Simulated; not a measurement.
**AlN: computed property card**

AlN:
```xyz
2
Lattice="0.0000 2.2013 2.2013 2.2013 0.0000 2.2013 2.2013 2.2013 0.0000" Properties=species:S:1:pos:R:3 pbc="T T T"
Al     0.0000     0.0000     0.0000
N      1.1006     1.1006     1.1006
```

Space group F-43m (No. 216), zinc blende; conventional cell a = 4.4025 Å, b = 4.4025 Å, c = 4.4025 Å, α = 90.00°, β = 90.00°, γ = 90.00°.

Method: PBE in a plane-wave PAW code. Geometry: relaxed at this level of theory. Other levels are named where they apply.

Cell and energy:

- Volume per atom: 10.67 Å³
- Density: 3.19 g/cm³
- Formation energy from the elements (no fitted shifts): -1.34 eV/atom

Electronic structure:

* **Band gap**: 3.31 eV (indirect)
* **Valence-band maximum**: at Γ
* **Conduction-band minimum**: at X (3 equivalent valleys)
* **Smallest direct gap on the standard path**: 3.98 eV
* **Electron effective mass**: 0.33, 0.33, 0.53 mₑ (principal values)
* **Hole effective mass, band 1 of 3 at the edge**: 1.5 along [100], 4.4 along [111] (mₑ)
* **Hole effective mass, band 2 of 3 at the edge**: 1.5 along [100], 1.5 along [110], 4.4 along [111] (mₑ)
* **Hole effective mass, band 3 of 3 at the edge**: 0.31 along [100], 0.25 along [110], 0.24 along [111] (mₑ)

Mechanics:

- Bulk modulus (Birch–Murnaghan fit): 193 GPa
- Pressure derivative B′: 3.9

Measured values beside these (the calculation is for a static lattice, so differences also hold thermal and zero-point effects unless the basis says static lattice):

```tsv
quantity	measured	PBE	basis and source
gap (eV)	5.34	3.31	temperature not stated; as given in Daiki Deguchi, Kazunori Sato, Hiori Kino et al., Japanese Journal of Applied Physics (2016), arXiv:1512.06930
```

Symmetry was held in the PBE relaxation. The references are the lowest solids computed at this level, not always the standard phases (solids in place of the gases).

Potentials: the earlier of the program's two PAW sets.
